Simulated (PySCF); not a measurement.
PySCF input (M06-L/def2-TZVPD):

```python
from pyscf import gto, scf, dft

mol = gto.M(
    atom='''
    C     0.02626120    0.80023624   -0.00162620
    N    -0.02330573   -0.71017665    0.00144319
    H    -0.99358514    1.17371220   -0.00278660
    H    -0.51214923   -1.06595556    0.82736530
    H    -0.51150715   -1.06933122   -0.82339698
    H     0.55255591    1.12478962    0.89126304
    H     0.55325085    1.12113599   -0.89542565
    H     0.91700769   -1.11453191    0.00263580
    ''',
    basis='def2-tzvpd',
    charge=1,
    spin=0,
    verbose=4,
)

mf = dft.RKS(mol, xc='m06l').density_fit(auxbasis='def2-universal-jkfit')
mf.grids.level = 4
mf.conv_tol = 1e-9
mf.max_cycle = 100
mf.max_memory = 1500
mf.kernel()
if not mf.converged:
    mf = mf.newton()
    mf.kernel(mf.make_rdm1())
mf.analyze()
```

Output:

```
PySCF version 2.14.0

[INPUT] verbose = 4
[INPUT] num. atoms = 8
[INPUT] num. electrons = 18
[INPUT] charge = 1
[INPUT] spin (= nelec alpha-beta = 2S) = 0
[INPUT] symmetry False subgroup None
[INPUT] Mole.unit = angstrom
[INPUT] Symbol           X                Y                Z      unit          X                Y                Z       unit  Magmom
[INPUT]  1 C      0.026261200000   0.800236240000  -0.001626200000 AA    0.049626475702   1.512227328552  -0.003073072624 Bohr   0.0
[INPUT]  2 N     -0.023305730000  -0.710176650000   0.001443190000 AA   -0.044041446833  -1.342039368561   0.002727233846 Bohr   0.0
[INPUT]  3 H     -0.993585140000   1.173712200000  -0.002786600000 AA   -1.877603796038   2.217994607061  -0.005265910819 Bohr   0.0
[INPUT]  4 H     -0.512149230000  -1.065955560000   0.827365300000 AA   -0.967821779607  -2.014364069357   1.563493821969 Bohr   0.0
[INPUT]  5 H     -0.511507150000  -1.069331220000  -0.823396980000 AA   -0.966608424257  -2.020743142247  -1.555994783994 Bohr   0.0
[INPUT]  6 H      0.552555910000   1.124789620000   0.891263040000 AA    1.044179338410   2.125544329554   1.684243050547 Bohr   0.0
[INPUT]  7 H      0.553250850000   1.121135990000  -0.895425650000 AA    1.045492584683   2.118639969493  -1.692109243411 Bohr   0.0
[INPUT]  8 H      0.917007690000  -1.114531910000   0.002635800000 AA    1.732893388220  -2.106160066988   0.004980940119 Bohr   0.0

nuclear repulsion = 47.7743223973707
number of shells = 56
number of NR pGTOs = 170
number of NR cGTOs = 128
basis = def2-tzvpd
ecp = {}

******** <class 'pyscf.df.df_jk.DFRKS'> ********
method = DFRKS
initial guess = minao
damping factor = 0
level_shift factor = 0
DIIS = <class 'pyscf.scf.diis.CDIIS'>
diis_start_cycle = 1
diis_space = 8
diis_damp = 0
SCF conv_tol = 1e-09
SCF conv_tol_grad = None
SCF max_cycles = 100
direct_scf = False
XC library pyscf.dft.libxc version 7.1.2
    S. Lehtola, C. Steigemann, M. J. T. Oliveira, and M. A. L. Marques,  SoftwareX 7, 1–5 (2018)
XC functionals = m06l
    Y. Zhao and D. G. Truhlar,  J. Chem. Phys. 125, 194101 (2006)
    Y. Zhao and D. G. Truhlar,  J. Chem. Phys. 125, 194101 (2006)
    Y. Zhao and D. G. Truhlar,  Theor. Chem. Acc. 120, 215 (2008)
radial grids:
    Treutler-Ahlrichs [JCP 102, 346 (1995); DOI:10.1063/1.469408] (M4) radial grids

becke partition: Becke, JCP 88, 2547 (1988); DOI:10.1063/1.454033
pruning grids: <function nwchem_prune>
grids dens level: 4
symmetrized grids: False
atomic radii adjust function: <function treutler_atomic_radii_adjust>
small_rho_cutoff = 0
Set gradient conv threshold to 3.16228e-05
Initial guess from minao.
tot grids = 150736
init E= -96.4204913095192
  HOMO = -0.423522728574478  LUMO = -0.0134376888132621  gap/eV = 11.15898
cycle= 1 E= -96.2177476574359  delta_E= 0.203  |g|= 0.242  |ddm|= 1.92
[...]
cycle= 9 E= -96.2341900122546  delta_E= -1.76e-10  |g|= 2.66e-06  |ddm|= 7.44e-05
  HOMO = -0.59243965796722  LUMO = -0.212233695037042  gap/eV = 10.34593
Extra cycle  E= -96.2341900122564  delta_E= -1.76e-12  |g|= 9.86e-07  |ddm|= 2.94e-05
converged SCF energy = -96.2341900122564
**** SCF Summaries ****
Total Energy =                         -96.234190012256391
Nuclear Repulsion Energy =              47.774322397370703
One-electron Energy =                 -218.004819521047722
Two-electron Energy =                   73.996307111420649
Two-electron Coulomb Energy =           88.321304508440477
DFT Exchange-Correlation Energy =      -14.324997397019828
HOMO-LUMO gap [eV] =                    10.345931224398868
**** MO energy ****
MO #1   energy= -14.5221342908002  occ= 2
MO #2   energy= -10.3131672004773  occ= 2
MO #3   energy= -1.1896446418723   occ= 2
MO #4   energy= -0.898548396702893 occ= 2
MO #5   energy= -0.76733482690242  occ= 2
MO #6   energy= -0.767331426135458 occ= 2
MO #7   energy= -0.673835957635752 occ= 2
MO #8   energy= -0.592439846551433 occ= 2
MO #9   energy= -0.59243965796722  occ= 2
MO #10  energy= -0.212233695037042 occ= 0
MO #11  energy= -0.148708844867879 occ= 0
MO #12  energy= -0.147318330327684 occ= 0
MO #13  energy= -0.147311627840547 occ= 0
MO #14  energy= -0.103681160146483 occ= 0
MO #15  energy= -0.103680897345019 occ= 0
MO #16  energy= -0.0982222420782083 occ= 0
MO #17  energy= -0.0679772896198336 occ= 0
MO #18  energy= -0.0475935262780482 occ= 0
MO #19  energy= -0.0475922784323108 occ= 0
MO #20  energy= -0.0393277214448061 occ= 0
MO #21  energy= -0.039325523385735 occ= 0
MO #22  energy= 0.00317251774209288 occ= 0
MO #23  energy= 0.0270746161841372 occ= 0
MO #24  energy= 0.0358009444256151 occ= 0
MO #25  energy= 0.0358010909946275 occ= 0
MO #26  energy= 0.0646310255416452 occ= 0
MO #27  energy= 0.0646363297221742 occ= 0
MO #28  energy= 0.0812893040355697 occ= 0
MO #29  energy= 0.0812913859961873 occ= 0
MO #30  energy= 0.0891196614065338 occ= 0
MO #31  energy= 0.0901104845406614 occ= 0
MO #32  energy= 0.131960127221791  occ= 0
MO #33  energy= 0.14683275659386   occ= 0
MO #34  energy= 0.165936502716679  occ= 0
MO #35  energy= 0.165936701594708  occ= 0
MO #36  energy= 0.187247671613952  occ= 0
MO #37  energy= 0.204444484902801  occ= 0
MO #38  energy= 0.204444532241697  occ= 0
MO #39  energy= 0.206933106286678  occ= 0
MO #40  energy= 0.210716732744264  occ= 0
MO #41  energy= 0.210719440594687  occ= 0
MO #42  energy= 0.24852993257399   occ= 0
MO #43  energy= 0.266590497769907  occ= 0
MO #44  energy= 0.266591758804926  occ= 0
MO #45  energy= 0.282499802698664  occ= 0
MO #46  energy= 0.282499940399023  occ= 0
MO #47  energy= 0.366405948126254  occ= 0
MO #48  energy= 0.390132348591919  occ= 0
MO #49  energy= 0.408388952434064  occ= 0
MO #50  energy= 0.408390163087937  occ= 0
MO #51  energy= 0.447074645317123  occ= 0
MO #52  energy= 0.504966597040658  occ= 0
MO #53  energy= 0.504967538385883  occ= 0
MO #54  energy= 0.515915086124006  occ= 0
MO #55  energy= 0.528661581189635  occ= 0
MO #56  energy= 0.528662845094626  occ= 0
MO #57  energy= 0.563124416318004  occ= 0
MO #58  energy= 0.654952009715794  occ= 0
MO #59  energy= 0.65495463254368   occ= 0
MO #60  energy= 0.685511857882642  occ= 0
MO #61  energy= 0.730422124761152  occ= 0
MO #62  energy= 0.730427750922615  occ= 0
MO #63  energy= 0.922117560832301  occ= 0
MO #64  energy= 0.925078536921691  occ= 0
MO #65  energy= 0.925083484127679  occ= 0
MO #66  energy= 1.10315056667722   occ= 0
MO #67  energy= 1.1031516950492    occ= 0
MO #68  energy= 1.17222477539925   occ= 0
MO #69  energy= 1.17223191484521   occ= 0
MO #70  energy= 1.35841654845724   occ= 0
MO #71  energy= 1.36473155386487   occ= 0
MO #72  energy= 1.37778253729389   occ= 0
MO #73  energy= 1.53944292035325   occ= 0
MO #74  energy= 1.54207117733374   occ= 0
MO #75  energy= 1.54207885467095   occ= 0
MO #76  energy= 1.56762659623494   occ= 0
MO #77  energy= 1.62381494765093   occ= 0
MO #78  energy= 1.6238321934971    occ= 0
MO #79  energy= 1.7760078286483    occ= 0
MO #80  energy= 1.77600830821061   occ= 0
MO #81  energy= 1.86935024494275   occ= 0
MO #82  energy= 1.91116718632434   occ= 0
MO #83  energy= 1.97737967132139   occ= 0
MO #84  energy= 1.9774053743308    occ= 0
MO #85  energy= 2.07675614276145   occ= 0
MO #86  energy= 2.17180450218096   occ= 0
MO #87  energy= 2.21804265642692   occ= 0
MO #88  energy= 2.21804369293095   occ= 0
MO #89  energy= 2.3259491859635    occ= 0
MO #90  energy= 2.32595464934417   occ= 0
MO #91  energy= 2.42515809337724   occ= 0
MO #92  energy= 2.42516859536304   occ= 0
MO #93  energy= 2.54700442781359   occ= 0
MO #94  energy= 2.54702014698289   occ= 0
MO #95  energy= 2.55230058522874   occ= 0
MO #96  energy= 2.60057393452349   occ= 0
MO #97  energy= 2.60064938104321   occ= 0
MO #98  energy= 2.61937421063155   occ= 0
MO #99  energy= 2.82869099070518   occ= 0
MO #100 energy= 2.9002703526322    occ= 0
MO #101 energy= 2.90027725756093   occ= 0
MO #102 energy= 2.97049808749267   occ= 0
MO #103 energy= 2.97051487652017   occ= 0
MO #104 energy= 3.10624936483636   occ= 0
MO #105 energy= 3.19745749527574   occ= 0
MO #106 energy= 3.35994097639473   occ= 0
MO #107 energy= 3.44190094898328   occ= 0
[...]
```
